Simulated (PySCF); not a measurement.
**trans-1,2-difluoroethene (C2H2F2): NMR shifts and spin-spin couplings**

Aim: predict the NMR shifts and spin-spin couplings of trans-1,2-difluoroethene (C2H2F2) (`F/C=C/F`).

The runs use PySCF 2.14.0, with density-fitted response routines of our own; the level of theory stands in each step. All values are computed, except where a source is named. Atoms count from 0, in the outputs and in this text.

### 1 Starting geometry

6 atoms, charge 0, multiplicity 1; geometry from: GFN2-xTB.

Bonds of the start (Å): F0–C1 1.34, C1–C2 1.32, C2–F3 1.34, C1–H4 1.08, C2–H5 1.08.

### 2 Shielding tensors: PBE0/pcSseg-1

The job: settings as JSON, then the geometry in Å.

```
{"job": {"kind": "nmr", "xc": "PBE0", "basis": "pcSseg-1"}, "charge": 0, "multiplicity": 1}
F      1.622494    -0.698174     0.014906
C      0.630782     0.195569    -0.013202
C     -0.629381    -0.196310     0.006182
F     -1.618621     0.700376    -0.024100
H      0.970726     1.219198    -0.051810
H     -0.972877    -1.218670     0.046448
```

Level: GIAO PBE0/pcSseg-1 NMR shielding, non-relativistic, gas phase.

**Question.** This job is followed by: B3LYP/pcJ-1 indirect spin-spin coupling, non-relativistic, gas phase. What will the session give for the following? ¹³C shifts against TMS (PBE0/pcSseg-1, means over atoms taken as alike); ¹H shifts against TMS (PBE0/pcSseg-1, means over atoms taken as alike); ¹⁹F shifts against CFCl3 (PBE0/pcSseg-1, means over atoms taken as alike); largest coupling of the table (B3LYP/pcJ-1).

As calculated:

| quantity | value |
| --- | --- |
| ¹³C shifts against TMS (PBE0/pcSseg-1, means over atoms taken as alike) | 154.5 ppm |
| ¹H shifts against TMS (PBE0/pcSseg-1, means over atoms taken as alike) | 7.67 ppm |
| ¹⁹F shifts against CFCl3 (PBE0/pcSseg-1, means over atoms taken as alike) | -192.7 ppm |
| measured, and computed on the same scale | F0 δ -186.3, -192.7 ppm |
| largest coupling of the table (B3LYP/pcJ-1) | ¹J(F,C) F0–C1, -318.5 Hz |

In words: At PBE0/pcSseg-1: Shielding is most anisotropic at F0, F3 (span 155 ppm, paramagnetic term -107 ppm). The one measured ¹⁹F shift is missed by -6.4 ppm (computed less measured, unscaled). Vibration, temperature and solvent are missing from the calculation, so part of the miss against the measured shifts is not the functional's. Of the pairs tabulated at B3LYP/pcJ-1, F0–C1 (mean over like pairs) couples most strongly (-318.5 Hz; Fermi contact -318.2 Hz). Density functionals describe couplings to fluorine poorly, F–F couplings above all, so those rows are rough. The one measured coupling, F0–F3, differs from the computed size by 43.9 Hz; vibrational averaging and surroundings are not included.

**Sources of the measured values.**

From G. Saielli, R. Bini, A. Bagno, Computational 19F NMR. 2. Organic compounds, RSC Adv. 2014, ESI (exp. from Berger-Braun-Kalinowski 1994 and Everett 1995): ¹⁹F shift of F0, F3 against CFCl3 (phase not stated) -186.3 ppm.

Wall times with 6 atoms in the input: PBE0/pcSseg-1 NMR shielding, 2.6 s; B3LYP/pcJ-1 indirect spin-spin coupling, 4.4 s. They ran on one thread (processor not recorded). Each time covers all that its run computed.
